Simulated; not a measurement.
**HSCl (triplet): PBE, r2SCAN, PBE0, B3LYP, r2SCAN0 over a scan of the distance Cl1–H2 along a hydrogen transfer, cc-pVTZ**

How well do these functionals follow the top wave-function level for HSCl (triplet) over a scan of the distance Cl1–H2 along a hydrogen transfer?

Computed with an electronic-structure code, Gaussian basis. Level: cc-pVTZ, all electrons in the functionals.

Plan: PBE, r2SCAN, PBE0, B3LYP, r2SCAN0, at 1.279 Å; 1.326 Å; 1.419 Å; 1.513 Å; 1.607 Å.

2 further runs of the same task are left out: 2 for a known fault of the program.

## (1) The geometry

The geometry derives from fragments relaxed apart (PBE0/def2-TZVP) and kept rigid, so it is no stationary point. A hydrogen atom is moved between rigid fragments.

3 atoms, charge 0, spin multiplicity 3.

Atoms are counted from 1 here; the program's logs count them from 0.

Bond lengths: Cl1–H2 1.279 Å.

No dispersion term is added. B3LYP takes the VWN-RPA correlation.

The geometry shown and the zero of energy belong to the point 1.279 Å. The yardstick, UCCSDT(Q), and other wave-function levels (R restricted, U unrestricted, valence and pair active spaces) come from earlier runs.

## (2) PBE, 1.279 Å

The input, in.yaml:

```yaml
crystal:
  periodic: [false, false, false]
  atoms:
    - {symbol: Cl, position_ang: [0.000000, 0.000000, -1.421933]}
    - {symbol: H, position_ang: [0.000000, 0.000000, -0.143133]}
    - {symbol: S, position_ang: [0.000000, 0.000000, 1.565067]}
basis:
  gaussian: {orbitals: cc-pVTZ}
magnetization: {spin_polarized: true, initial_magnetization: 2}
hamiltonian: {xc: {name: PBE}}
output: {orbitals: {seedname: orbitals}}
```

Command:

```
> dft run in.yaml --threads 1 --pin off --events-out ev --progress --plain --max-ram 2816MiB --backend cpu
```

The program printed:

```text
Functional definition: PBE
  name "PBE"
  cite "Perdew, Burke & Ernzerhof, Phys. Rev. Lett. 77, 3865 (1996) doi:10.1103/PhysRevLett.77.3865"
  parent pbe
  parameter kappa = 0.804
  parameter beta = 0.06672455060314922
  exchange = pbe_x(kappa = kappa, mu = beta*pi^2/3)
  correlation = pbe_c(beta = beta)
601 factors; their error is unknown
mean field evaluation 1: about -23361.9959 eV, gradient 1.2e1 eV
mean field evaluation 2: about -23332.9151 eV, gradient 5.2e1 eV
mean field evaluation 4: about -23362.7295 eV, gradient 4.4e0 eV
mean field evaluation 8: about -23362.8748 eV, gradient 7.7e-2 eV
mean field evaluation 16: about -23362.8761 eV, gradient 6.3e-1 eV
mean field evaluation 32: about -23362.8859 eV, gradient 6.0e-4 eV
mean field evaluation 64: about -23356.7044 eV, gradient 2.0e1 eV
mean field evaluation 96: about -23361.6600 eV, gradient 4.8e0 eV
mean field -23362.88588784 eV, -858.5702204453 hartree, gradient 5.4e-6 eV, S^2 2.003958; 14 other end points of the search recorded, 0 dependent functions left out
reference -23362.88591629 eV, -858.5702214909 hartree; 18, 16 occupied and 64, 66 virtual orbitals, 601 factors
Total energy: -23362.88591629 eV, -858.5702214909 hartree
```

Run time: 9 s. Hardware: 1 thread of AMD EPYC 7R13, shared host.

From the report: ⟨S²⟩ of the determinant 2.004 (pure triplet: 2.00).

## (3) PBE, 1.326 Å

The input, in.yaml:

```yaml
crystal:
  periodic: [false, false, false]
  atoms:
    - {symbol: Cl, position_ang: [0.000000, 0.000000, -1.437667]}
    - {symbol: H, position_ang: [0.000000, 0.000000, -0.111667]}
    - {symbol: S, position_ang: [0.000000, 0.000000, 1.549333]}
basis:
  gaussian: {orbitals: cc-pVTZ}
magnetization: {spin_polarized: true, initial_magnetization: 2}
hamiltonian: {xc: {name: PBE}}
output: {orbitals: {seedname: orbitals}}
```

Launched as before.

The program printed, shortened:

```text
Functional definition: PBE
  name "PBE"
  cite "Perdew, Burke & Ernzerhof, Phys. Rev. Lett. 77, 3865 (1996) doi:10.1103/PhysRevLett.77.3865"
  parent pbe
[...]
601 factors; their error is unknown
[...]
mean field -23362.93765786 eV, -858.5721229585 hartree, gradient 1.7e-6 eV, S^2 2.004031; 14 other end points of the search recorded, 0 dependent functions left out
reference -23362.93768636 eV, -858.5721240057 hartree; 18, 16 occupied and 64, 66 virtual orbitals, 601 factors
Total energy: -23362.93768636 eV, -858.5721240057 hartree
```

Run time: 9 s. Hardware: 1 thread of AMD EPYC 7R13, shared host.

From the report: ⟨S²⟩ of the determinant 2.004 (pure triplet: 2.00).

From 1.279 Å: -1.2 kcal/mol.

## (4) PBE, 1.419 Å

The input, in.yaml:

```yaml
crystal:
  periodic: [false, false, false]
  atoms:
    - {symbol: Cl, position_ang: [0.000000, 0.000000, -1.468667]}
    - {symbol: H, position_ang: [0.000000, 0.000000, -0.049667]}
    - {symbol: S, position_ang: [0.000000, 0.000000, 1.518333]}
basis:
  gaussian: {orbitals: cc-pVTZ}
magnetization: {spin_polarized: true, initial_magnetization: 2}
hamiltonian: {xc: {name: PBE}}
output: {orbitals: {seedname: orbitals}}
```

Same command.

The program printed, shortened:

```text
Functional definition: PBE
  name "PBE"
  cite "Perdew, Burke & Ernzerhof, Phys. Rev. Lett. 77, 3865 (1996) doi:10.1103/PhysRevLett.77.3865"
  parent pbe
[...]
601 factors; their error is unknown
[...]
mean field -23362.94301980 eV, -858.5723200060 hartree, gradient 7.0e-6 eV, S^2 2.004162; 15 other end points of the search recorded, 0 dependent functions left out
reference -23362.94304834 eV, -858.5723210548 hartree; 18, 16 occupied and 64, 66 virtual orbitals, 601 factors
Total energy: -23362.94304834 eV, -858.5723210548 hartree
```

It took 9.5 s on 1 thread of AMD EPYC 7R13, shared host.

From the report: ⟨S²⟩ of the determinant 2.004 (pure triplet: 2.00).

From 1.279 Å: -1.3 kcal/mol.

## (5) PBE, 1.513 Å

The input, in.yaml:

```yaml
crystal:
  periodic: [false, false, false]
  atoms:
    - {symbol: Cl, position_ang: [0.000000, 0.000000, -1.500000]}
    - {symbol: H, position_ang: [0.000000, 0.000000, 0.013000]}
    - {symbol: S, position_ang: [0.000000, 0.000000, 1.487000]}
basis:
  gaussian: {orbitals: cc-pVTZ}
magnetization: {spin_polarized: true, initial_magnetization: 2}
hamiltonian: {xc: {name: PBE}}
output: {orbitals: {seedname: orbitals}}
```

Same command.

The program printed, shortened:

```text
Functional definition: PBE
  name "PBE"
  cite "Perdew, Burke & Ernzerhof, Phys. Rev. Lett. 77, 3865 (1996) doi:10.1103/PhysRevLett.77.3865"
  parent pbe
[...]
601 factors; their error is unknown
[...]
mean field -23362.88135928 eV, -858.5700540239 hartree, gradient 5.0e-6 eV, S^2 2.004198; 16 other end points of the search recorded, 0 dependent functions left out
reference -23362.88138782 eV, -858.5700550728 hartree; 18, 16 occupied and 64, 66 virtual orbitals, 601 factors
Total energy: -23362.88138782 eV, -858.5700550728 hartree
```

It took 10 s on 1 thread of AMD EPYC 7R13, shared host.

From the report: ⟨S²⟩ of the determinant 2.004 (pure triplet: 2.00).

From 1.279 Å: +0.1 kcal/mol.

## (6) PBE, 1.607 Å

The input, in.yaml:

```yaml
crystal:
  periodic: [false, false, false]
  atoms:
    - {symbol: Cl, position_ang: [0.000000, 0.000000, -1.531333]}
    - {symbol: H, position_ang: [0.000000, 0.000000, 0.075667]}
    - {symbol: S, position_ang: [0.000000, 0.000000, 1.455667]}
basis:
  gaussian: {orbitals: cc-pVTZ}
magnetization: {spin_polarized: true, initial_magnetization: 2}
hamiltonian: {xc: {name: PBE}}
output: {orbitals: {seedname: orbitals}}
```

Launched as before.

The program printed, shortened:

```text
Functional definition: PBE
  name "PBE"
  cite "Perdew, Burke & Ernzerhof, Phys. Rev. Lett. 77, 3865 (1996) doi:10.1103/PhysRevLett.77.3865"
  parent pbe
[...]
601 factors; their error is unknown
[...]
mean field -23362.76932210 eV, -858.5659367333 hartree, gradient 2.5e-6 eV, S^2 2.004085; 10 other end points of the search recorded, 0 dependent functions left out
reference -23362.76935060 eV, -858.5659377809 hartree; 18, 16 occupied and 64, 66 virtual orbitals, 601 factors
Total energy: -23362.76935060 eV, -858.5659377809 hartree
```

Run time: 8 s. Hardware: 1 thread of AMD EPYC 7R13, shared host.

From the report: ⟨S²⟩ of the determinant 2.004 (pure triplet: 2.00).

From 1.279 Å: +2.7 kcal/mol.

## (7) r2SCAN, 1.279 Å

The input, in.yaml:

```yaml
crystal:
  periodic: [false, false, false]
  atoms:
    - {symbol: Cl, position_ang: [0.000000, 0.000000, -1.421933]}
    - {symbol: H, position_ang: [0.000000, 0.000000, -0.143133]}
    - {symbol: S, position_ang: [0.000000, 0.000000, 1.565067]}
basis:
  gaussian: {orbitals: cc-pVTZ}
magnetization: {spin_polarized: true, initial_magnetization: 2}
hamiltonian: {xc: {name: r2SCAN}}
output: {forces: true}
```

Launched as before.

The program printed, shortened:

```text
Functional definition: r2SCAN
  name "r2SCAN"
  cite "Furness, Kaplan, Ning, Perdew & Sun, J. Phys. Chem. Lett. 11, 8208 (2020) doi:10.1021/acs.jpclett.0c02405"
  cite "Furness, Kaplan, Ning, Perdew & Sun, J. Phys. Chem. Lett. 11, 9248 (2020) doi:10.1021/acs.jpclett.0c03077"
  parent r2scan
[...]
601 factors; their error is unknown
[...]
mean field -23371.09114027 eV, -858.8717579104 hartree, gradient 2.5e-6 eV, S^2 2.007435; 11 other end points of the search recorded, 0 dependent functions left out
[...]
reference -23371.09114841 eV, -858.8717582094 hartree; 18, 16 occupied and 64, 66 virtual orbitals, 601 factors
WARN: the results are in doubt because the forces break the atoms' symmetry
Total energy: -23371.09114841 eV, -858.8717582094 hartree
Atom 0 at     0.000000     0.000000    -1.421933 Å, force     0.188972    -0.220640    -2.643860 eV/Å
Atom 1 at     0.000000     0.000000    -0.143133 Å, force    -0.330445     0.385813     1.170887 eV/Å
Atom 2 at     0.000000     0.000000     1.565067 Å, force     0.141473    -0.165173     1.472973 eV/Å
Dipole moment:    -0.023911     0.027916     0.381486 e Å
In doubt: the forces break the atoms' symmetry
```

It took 18 s on 1 thread of AMD EPYC 7R13, shared host.

From the report: ⟨S²⟩ of the determinant 2.007 (pure triplet: 2.00). The program marks this result as in doubt; its last lines say why.

## (8) r2SCAN, 1.326 Å

The input, in.yaml:

```yaml
crystal:
  periodic: [false, false, false]
  atoms:
    - {symbol: Cl, position_ang: [0.000000, 0.000000, -1.437667]}
    - {symbol: H, position_ang: [0.000000, 0.000000, -0.111667]}
    - {symbol: S, position_ang: [0.000000, 0.000000, 1.549333]}
basis:
  gaussian: {orbitals: cc-pVTZ}
magnetization: {spin_polarized: true, initial_magnetization: 2}
hamiltonian: {xc: {name: r2SCAN}}
output: {forces: true}
```

The command is unchanged.

The program printed, shortened:

```text
Functional definition: r2SCAN
  name "r2SCAN"
  cite "Furness, Kaplan, Ning, Perdew & Sun, J. Phys. Chem. Lett. 11, 8208 (2020) doi:10.1021/acs.jpclett.0c02405"
  cite "Furness, Kaplan, Ning, Perdew & Sun, J. Phys. Chem. Lett. 11, 9248 (2020) doi:10.1021/acs.jpclett.0c03077"
  parent r2scan
[...]
601 factors; their error is unknown
[...]
mean field -23371.12219432 eV, -858.8728991257 hartree, gradient 2.2e-6 eV, S^2 2.007614; 12 other end points of the search recorded, 0 dependent functions left out
[...]
reference -23371.12220245 eV, -858.8728994244 hartree; 18, 16 occupied and 64, 66 virtual orbitals, 601 factors
WARN: the results are in doubt because the forces break the atoms' symmetry
Total energy: -23371.12220245 eV, -858.8728994244 hartree
Atom 0 at     0.000000     0.000000    -1.437667 Å, force     0.304610    -0.049942    -1.660645 eV/Å
Atom 1 at     0.000000     0.000000    -0.111667 Å, force    -0.547784     0.089817     0.206528 eV/Å
Atom 2 at     0.000000     0.000000     1.549333 Å, force     0.243174    -0.039875     1.454117 eV/Å
Dipole moment:    -0.038210     0.006264     0.417243 e Å
In doubt: the forces break the atoms' symmetry
```

It took 19 s on 1 thread of AMD EPYC 7R13, shared host.

From the report: ⟨S²⟩ of the determinant 2.008 (pure triplet: 2.00). The program marks this result as in doubt; its last lines say why.

From 1.279 Å: -0.7 kcal/mol.

## (9) r2SCAN, 1.419 Å

The input, in.yaml:

```yaml
crystal:
  periodic: [false, false, false]
  atoms:
    - {symbol: Cl, position_ang: [0.000000, 0.000000, -1.468667]}
    - {symbol: H, position_ang: [0.000000, 0.000000, -0.049667]}
    - {symbol: S, position_ang: [0.000000, 0.000000, 1.518333]}
basis:
  gaussian: {orbitals: cc-pVTZ}
magnetization: {spin_polarized: true, initial_magnetization: 2}
hamiltonian: {xc: {name: r2SCAN}}
```

Launched as before.

The program printed, shortened:

```text
Functional definition: r2SCAN
  name "r2SCAN"
  cite "Furness, Kaplan, Ning, Perdew & Sun, J. Phys. Chem. Lett. 11, 8208 (2020) doi:10.1021/acs.jpclett.0c02405"
  cite "Furness, Kaplan, Ning, Perdew & Sun, J. Phys. Chem. Lett. 11, 9248 (2020) doi:10.1021/acs.jpclett.0c03077"
  parent r2scan
[...]
601 factors; their error is unknown
[...]
mean field -23371.08654067 eV, -858.8715888780 hartree, gradient 2.5e-6 eV, S^2 2.008186; 12 other end points of the search recorded, 0 dependent functions left out
reference -23371.08654878 eV, -858.8715891763 hartree; 18, 16 occupied and 64, 66 virtual orbitals, 601 factors
Total energy: -23371.08654878 eV, -858.8715891763 hartree
```

Wall time 20 s (1 thread of AMD EPYC 7R13, shared host).

From the report: ⟨S²⟩ of the determinant 2.008 (pure triplet: 2.00).

From 1.279 Å: +0.1 kcal/mol.

## (10) r2SCAN, 1.513 Å

The input, in.yaml:

```yaml
crystal:
  periodic: [false, false, false]
  atoms:
    - {symbol: Cl, position_ang: [0.000000, 0.000000, -1.500000]}
    - {symbol: H, position_ang: [0.000000, 0.000000, 0.013000]}
    - {symbol: S, position_ang: [0.000000, 0.000000, 1.487000]}
basis:
  gaussian: {orbitals: cc-pVTZ}
magnetization: {spin_polarized: true, initial_magnetization: 2}
hamiltonian: {xc: {name: r2SCAN}}
output: {forces: true}
```

Launched as before.

The program printed, shortened:

```text
Functional definition: r2SCAN
  name "r2SCAN"
  cite "Furness, Kaplan, Ning, Perdew & Sun, J. Phys. Chem. Lett. 11, 8208 (2020) doi:10.1021/acs.jpclett.0c02405"
  cite "Furness, Kaplan, Ning, Perdew & Sun, J. Phys. Chem. Lett. 11, 9248 (2020) doi:10.1021/acs.jpclett.0c03077"
  parent r2scan
[...]
601 factors; their error is unknown
[...]
mean field -23370.98839328 eV, -858.8679820280 hartree, gradient 3.4e-6 eV, S^2 2.009165; 15 other end points of the search recorded, 0 dependent functions left out
[...]
reference -23370.98840138 eV, -858.8679823256 hartree; 18, 16 occupied and 64, 66 virtual orbitals, 601 factors
WARN: the results are in doubt because the forces break the atoms' symmetry
Total energy: -23370.98840138 eV, -858.8679823256 hartree
Atom 0 at     0.000000     0.000000    -1.500000 Å, force    -0.045947    -0.362863    -0.271645 eV/Å
Atom 1 at     0.000000     0.000000     0.013000 Å, force     0.093108     0.735327    -1.229380 eV/Å
Atom 2 at     0.000000     0.000000     1.487000 Å, force    -0.047160    -0.372464     1.501025 eV/Å
Dipole moment:     0.005820     0.045961     0.467796 e Å
In doubt: the forces break the atoms' symmetry
```

Run time: 20 s. Hardware: 1 thread of AMD EPYC 7R13, shared host.

From the report: ⟨S²⟩ of the determinant 2.009 (pure triplet: 2.00). The program marks this result as in doubt; its last lines say why.

From 1.279 Å: +2.4 kcal/mol.

## (11) r2SCAN, 1.607 Å

The input, in.yaml:

```yaml
crystal:
  periodic: [false, false, false]
  atoms:
    - {symbol: Cl, position_ang: [0.000000, 0.000000, -1.531333]}
    - {symbol: H, position_ang: [0.000000, 0.000000, 0.075667]}
    - {symbol: S, position_ang: [0.000000, 0.000000, 1.455667]}
basis:
  gaussian: {orbitals: cc-pVTZ}
magnetization: {spin_polarized: true, initial_magnetization: 2}
hamiltonian: {xc: {name: r2SCAN}}
```

Same command.

The program printed, shortened:

```text
Functional definition: r2SCAN
  name "r2SCAN"
  cite "Furness, Kaplan, Ning, Perdew & Sun, J. Phys. Chem. Lett. 11, 8208 (2020) doi:10.1021/acs.jpclett.0c02405"
  cite "Furness, Kaplan, Ning, Perdew & Sun, J. Phys. Chem. Lett. 11, 9248 (2020) doi:10.1021/acs.jpclett.0c03077"
  parent r2scan
[...]
601 factors; their error is unknown
[...]
mean field -23370.85057586 eV, -858.8629173313 hartree, gradient 3.5e-6 eV, S^2 2.010111; 20 other end points of the search recorded, 0 dependent functions left out
reference -23370.85058394 eV, -858.8629176283 hartree; 18, 16 occupied and 64, 66 virtual orbitals, 601 factors
Total energy: -23370.85058394 eV, -858.8629176283 hartree
```

Run time: 43 s. Hardware: 1 thread of AMD EPYC 7R13, shared host.

From the report: ⟨S²⟩ of the determinant 2.010 (pure triplet: 2.00).

From 1.279 Å: +5.5 kcal/mol.

## (12) PBE0, 1.279 Å

The input, in.yaml:

```yaml
crystal:
  periodic: [false, false, false]
  atoms:
    - {symbol: Cl, position_ang: [0.000000, 0.000000, -1.421933]}
    - {symbol: H, position_ang: [0.000000, 0.000000, -0.143133]}
    - {symbol: S, position_ang: [0.000000, 0.000000, 1.565067]}
basis:
  gaussian: {orbitals: cc-pVTZ}
magnetization: {spin_polarized: true, initial_magnetization: 2}
hamiltonian: {xc: {name: PBE0}}
output: {forces: true, orbitals: {seedname: orbitals}}
```

Launched as before.

The program printed, shortened:

```text
Functional definition: PBE0
  name "PBE0"
  cite "Adamo & Barone, J. Chem. Phys. 110, 6158 (1999) doi:10.1063/1.478522"
  cite "Perdew, Burke & Ernzerhof, Phys. Rev. Lett. 77, 3865 (1996) doi:10.1103/PhysRevLett.77.3865"
  parent pbe
[...]
643 factors; their error is unknown
[...]
mean field -23364.78119348 eV, -858.6398716428 hartree, gradient 7.0e-6 eV, S^2 2.005618; 5 other end points of the search recorded, 0 dependent functions left out
[...]
reference -23364.78121508 eV, -858.6398724367 hartree; 18, 16 occupied and 64, 66 virtual orbitals, 643 factors
WARN: the results are in doubt because the forces break the atoms' symmetry
Total energy: -23364.78121508 eV, -858.6398724367 hartree
Atom 0 at     0.000000     0.000000    -1.421933 Å, force     0.082378     0.255398    -2.426545 eV/Å
Atom 1 at     0.000000     0.000000    -0.143133 Å, force    -0.144048    -0.446596     0.786457 eV/Å
Atom 2 at     0.000000     0.000000     1.565067 Å, force     0.061670     0.191197     1.640088 eV/Å
Dipole moment:    -0.011034    -0.034209     0.403334 e Å
In doubt: the forces break the atoms' symmetry
```

Run time: 7.5 s. Hardware: 1 thread of AMD EPYC 7R13, shared host.

From the report: ⟨S²⟩ of the determinant 2.006 (pure triplet: 2.00). The program marks this result as in doubt; its last lines say why.

The fields below are evaluated on a grid from the run's orbitals.

Frontier orbitals at PBE0/cc-pVTZ (alpha spin), with the share of their density that lies nearest to each atom:

| orbital | energy (eV) | lies on |
| --- | --- | --- |
| HOMO-1 | -9.15 | Cl1 81 %; H2 12 %; S3 6 % |
| HOMO | -8.62 | S3 69 %; Cl1 22 %; H2 10 % |
| LUMO | 2.38 | Cl1 38 %; S3 35 %; H2 27 % |

ELF in a plane through or near 3 of the atoms.

Ten even steps from ' ' (0.00) to '@' (0.97):
```
                                                        
                                    ..........          
            ..::----::..          ::--======--..        
          ::--==++++==--..      ..--++**####**--..      
          ::==******++--..      ::==**##%%%%##++::      
        ..==**##%%%%##++--..  ..--**%%%%@@@@%%##==::    
        ..++##%%@@@@%%##++::..::++##%%@@@@@@@@%%**--    
        ::**%%@@@@%%%%##**++::--**##**##@@@@@@%%**--..  
        ::**%%##--::--##%%%%++++##--..::--@@@@%%**--..  
        ::**%%++--%%--**@@@@****##--**%%..##@@##++--..  
        ::**%%++==%%--**@@@@**####--**%%..**%%##++::    
        ::**%%##::::--##%%%%==##%%++::::..##%%**--..    
        ::**%%@@%%##%%##**==::**@@@@**++####**==::      
        ..++##%%@@@@%%##==....++%%@@@@%%%%##++::..      
        ..==**##%%%%##++::    ==##%%%%%%##++--..        
          ::==++****++--..    ::**####**++--::          
          ..--==++++==::      ..++****++==::..          
            ..::::--::..        ::====--::..            
                                  ......                
                                                        
```
The map spans 8.3 Å across and 5.2 Å up, centred on the molecule. Atoms in the plane (x, y in Å): Cl1 (-1.4, 0.0), H2 (-0.1, 0.0), S3 (1.6, 0.0).

On the surface of density 0.002 e/bohr³ the electrostatic potential runs from -0.62 V near Cl1 to 1.46 V near S3.

The spin density lies nearest to S3 89 %.

## (13) PBE0, 1.326 Å

The input, in.yaml:

```yaml
crystal:
  periodic: [false, false, false]
  atoms:
    - {symbol: Cl, position_ang: [0.000000, 0.000000, -1.437667]}
    - {symbol: H, position_ang: [0.000000, 0.000000, -0.111667]}
    - {symbol: S, position_ang: [0.000000, 0.000000, 1.549333]}
basis:
  gaussian: {orbitals: cc-pVTZ}
magnetization: {spin_polarized: true, initial_magnetization: 2}
hamiltonian: {xc: {name: PBE0}}
output: {forces: true, orbitals: {seedname: orbitals}}
```

The command is unchanged.

The program printed, shortened:

```text
Functional definition: PBE0
  name "PBE0"
  cite "Adamo & Barone, J. Chem. Phys. 110, 6158 (1999) doi:10.1063/1.478522"
  cite "Perdew, Burke & Ernzerhof, Phys. Rev. Lett. 77, 3865 (1996) doi:10.1103/PhysRevLett.77.3865"
  parent pbe
[...]
643 factors; their error is unknown
[...]
mean field -23364.79303509 eV, -858.6403068141 hartree, gradient 6.6e-6 eV, S^2 2.006028; 4 other end points of the search recorded, 0 dependent functions left out
[...]
reference -23364.79305671 eV, -858.6403076086 hartree; 18, 16 occupied and 64, 66 virtual orbitals, 643 factors
WARN: the results are in doubt because the forces break the atoms' symmetry
Total energy: -23364.79305671 eV, -858.6403076086 hartree
Atom 0 at     0.000000     0.000000    -1.437667 Å, force    -0.269100     0.095291    -1.385987 eV/Å
Atom 1 at     0.000000     0.000000    -0.111667 Å, force     0.483926    -0.171363    -0.218352 eV/Å
Atom 2 at     0.000000     0.000000     1.549333 Å, force    -0.214826     0.076072     1.604339 eV/Å
Dipole moment:     0.035774    -0.012668     0.432251 e Å
In doubt: the forces break the atoms' symmetry
```

Wall time 6.5 s (1 thread of AMD EPYC 7R13, shared host).

From the report: ⟨S²⟩ of the determinant 2.006 (pure triplet: 2.00). Mind the lines of doubt at the end of the log.

From 1.279 Å: -0.3 kcal/mol.

(Continued in part 2 of 2.)
